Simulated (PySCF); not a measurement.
# Methylaminoethane (C3H9N): NMR shifts

What NMR shifts should Methylaminoethane (C3H9N) (`CCNC`) show?

Programs: PySCF 2.14.0, with density-fitted response routines of our own. Each step states its level of theory. These are calculated values for one molecule in the gas phase, unless marked as measured. Atoms are numbered from 0 throughout.

**1. The starting structure**

13 atoms, charge 0, multiplicity 1; geometry from: GFN2-xTB.

Bonds of the start (Å): C0–C1 1.52, C1–N2 1.45, N2–C3 1.45, C0–H4 1.09, C0–H5 1.09, C0–H6 1.09, C1–H7 1.11, C1–H8 1.09, N2–H9 1.02, C3–H10 1.09, C3–H11 1.09, C3–H12 1.10.

**2. NMR shieldings: PBE0/pcSseg-1**

What the job is given:

```
{"job": {"kind": "nmr", "xc": "PBE0", "basis": "pcSseg-1"}, "charge": 0, "multiplicity": 1}
C     -1.848111    -0.012926     0.244868
C     -0.452082    -0.449312    -0.175777
N      0.505767     0.609738     0.081098
C      1.862980     0.246750    -0.263396
H     -2.116334     0.905188    -0.270595
H     -2.574800    -0.783472     0.000658
H     -1.883898     0.170192     1.317142
H     -0.183536    -1.390001     0.340980
H     -0.435847    -0.648854    -1.252252
H      0.460253     0.869529     1.062911
H      2.524438     1.077208    -0.023329
H      1.912712     0.061312    -1.336945
H      2.224070    -0.654865     0.256909
```

Level: GIAO PBE0/pcSseg-1 NMR shielding, non-relativistic, gas phase.

Predict these results of the whole session: ¹³C shifts against TMS (PBE0/pcSseg-1); ¹H shifts against TMS (PBE0/pcSseg-1, means over atoms taken as alike); ¹⁵N shifts against NH3 (PBE0/pcSseg-1).

The runs gave:

| quantity | value |
| --- | --- |
| ¹³C shifts against TMS (PBE0/pcSseg-1) | 51.6, 40.3, 18.3 ppm |
| ¹H shifts against TMS (PBE0/pcSseg-1, means over atoms taken as alike) | 2.63, 2.59, 1.18, -0.46 ppm |
| ¹⁵N shifts against NH3 (PBE0/pcSseg-1) | 53.1 ppm |
| measured, and computed on the same scale | C1 δ 45.9, 51.6; C0 δ 14.3, 18.3 ppm |

In words: C1 (sp3 CH2 bonded to N) lies farthest downfield among carbon, at 51.6 ppm; pulled downfield by the heteroatom. H10, H11, H12 (mean) (hydrogen on a methyl carbon bonded to N) lies farthest downfield among hydrogen, at 2.63 ppm; its carbon carries N, an electronegative neighbour. At PBE0/pcSseg-1: The largest span, 78 ppm, is at N2, where the paramagnetic term is -105 ppm. 2 measured ¹³C shifts can be compared: mean absolute error 4.9 ppm, mean signed error +4.9 ppm. Vibration, temperature and solvent are missing from the calculation, and it holds one conformer, so part of the miss against the measured shifts is not the functional's.

**Sources of the measured values.**

Pretsch, Buehlmann, Badertscher, Structure Determination of Organic Compounds, 4th ed. (2009) reports, for a solution: ¹³C shift of C1 against TMS 45.9 ppm; ¹³C shift of C0 against TMS 14.3 ppm.

Timing: the PBE0/pcSseg-1 NMR shielding run behind this (13 atoms in its input) took 5.8 s of wall time on one thread (processor not recorded).
